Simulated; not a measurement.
## LiTaO$_{3}$, first-principles data

LiTaO$_{3}$:
```
LiTaO3
1.0
    2.53664     1.46453     4.55316
   -2.53664     1.46453     4.55316
    0.00000    -2.92906     4.55316
Li Ta O
2 2 6
Direct
  0.70447   0.70447   0.70447
  0.20447   0.20447   0.20447
  0.98876   0.98876   0.98876
  0.48876   0.48876   0.48876
  0.61765   0.87496   0.26388
  0.87496   0.26388   0.61765
  0.26388   0.61765   0.87496
  0.76388   0.37496   0.11765
  0.37496   0.11765   0.76388
  0.11765   0.76388   0.37496
```

Space group R3c (No. 161); conventional cell a = b = 5.0733 Å, c = 13.6595 Å, α = β = 90.00°, γ = 120.00°.

Method: the unnamed program at the LDA level (PAW). The cell and atoms are relaxed at this level. Other levels are named where they apply.

Cell and energy:

* **Volume per atom**: 10.15 Å³
* **Density**: 7.72 g/cm³
* **Formation energy from the elements (no fitted shifts)**: -2847 meV/atom

Electronic structure:

Band gap: 3.82 eV (indirect)
Valence-band maximum: off the standard path, at k = (0.130, 0.177, 0.177) in fractions of the reciprocal vectors
Conduction-band minimum: at Γ
Smallest direct gap on the standard path: 3.86 eV
Electron effective mass, band 1 of 2 at the edge: 2.5 along x, 0.56 along z (mₑ)
Electron effective mass, band 2 of 2 at the edge: 1.1 along x, 0.56 along z (mₑ)

Dielectric response:

* **Electronic dielectric constant ε∞ (DFPT)**: 5.10 (xx = yy), 5.25 (zz)
* **Static dielectric constant ε0 (ions relaxed, cell fixed)**: 39.6 (xx = yy), 36.4 (zz)
* **Born charges (a third of the trace)**: Li +1.11, Ta +7.31, O -2.81 e

Phonons:

Highest zone-centre frequency (without LO–TO term): 27.56 THz
Zone-centre stability: no imaginary mode at Γ

Measured values beside these (the calculation is for a static lattice, so differences also hold thermal and zero-point effects unless the basis says static lattice):

| quantity | measured | LDA | basis and source |
|---|---|---|---|
| gap (eV) | 3.93 | 3.82 (no spin–orbit coupling) | experimental column, as cited; temperature not stated; as given in arXiv:1204.4024 |
| ΔH_f (eV/atom) | -2.94 | -2.85 | room temperature; 298 K; as given in Amanda Wang, Ryan Kingsbury, Matthew McDermott et al., Scientific Reports (2021), doi:10.1038/s41598-021-94550-5 |

Symmetry was held in the LDA relaxation. No spin polarisation was allowed. The references are the lowest solids computed at this level, not always the standard phases (solids in place of the gases). Scalar-relativistic: spin–orbit coupling is off unless named, which matters more the heavier the elements.

Potentials: the later of the program's two PAW sets.
